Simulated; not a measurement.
Property card for BaZrO3

BaZrO3:
```
CELL_PARAMETERS angstrom
      4.19187     0.00000     0.00000
      0.00000     4.19187     0.00000
      0.00000     0.00000     4.19187
ATOMIC_POSITIONS crystal
  O  0.00000 0.50000 0.50000
  O  0.50000 0.00000 0.50000
  O  0.50000 0.50000 0.00000
  Ba 0.00000 0.00000 0.00000
  Zr 0.50000 0.50000 0.50000
```

Space group Pm-3m (No. 221), cubic perovskite; conventional cell a = 4.192 Å, b = 4.192 Å, c = 4.192 Å, α = 90.00°, β = 90.00°, γ = 90.00°.

Method: DFT-HSE06 with PAW potentials. Geometry: relaxed at this level of theory. Other levels are named where they apply.

**Cell and energy**

```yaml
volume_per_atom: 14.73 Å³
density: 6.23 g/cm³
```

**Electronic structure**

```yaml
band_gap: 4.72 eV (indirect)
valence_band_maximum: at R
conduction_band_minimum: at Γ
smallest_direct_gap_on_the_standard_path: 4.98 eV
Gap with spin–orbit coupling: 4.68 eV (at the special points and the edges found without it)
```

**Mechanics**

```yaml
Bulk modulus (Birch–Murnaghan fit): 165 GPa
Pressure derivative B′: 4.3
```

**Charges**

```yaml
bader_charges: O -1.43, Ba +1.59, Zr +2.69 e
```

Measured values beside these (the calculation is for a static lattice, so differences also hold thermal and zero-point effects unless the basis says static lattice):

| quantity | measured | HSE06 | basis and source |
|---|---|---|---|
| gap (eV) | 5.30 | 4.72 (4.68 with spin–orbit coupling) | optical gap; temperature not stated; as given in Woong-Jhae Lee, Hyung Joon Kim, Jeonghun Kang et al., Annual Review of Materials Research (2017), arXiv:1707.09778 |
| a (Å) | 4.191 | 4.192 | temperature not stated; as given in arXiv:1010.1170 |
| B₀ (GPa) | 189 | 165 | temperature not stated; as given in M. Sepliarsky, R. Machado, S. Tinte et al., Physical review. B. (2023), arXiv:2212.03924 |

Symmetry was held in the HSE06 relaxation. The run is not spin-polarised. The hybrid was solved on a coarse mesh, the path and, where they were found, the r²SCAN edge points; its band edges are the extreme levels among these. Spin–orbit coupling is left out wherever it is not named.

Potentials: the later of the program's two PAW sets.
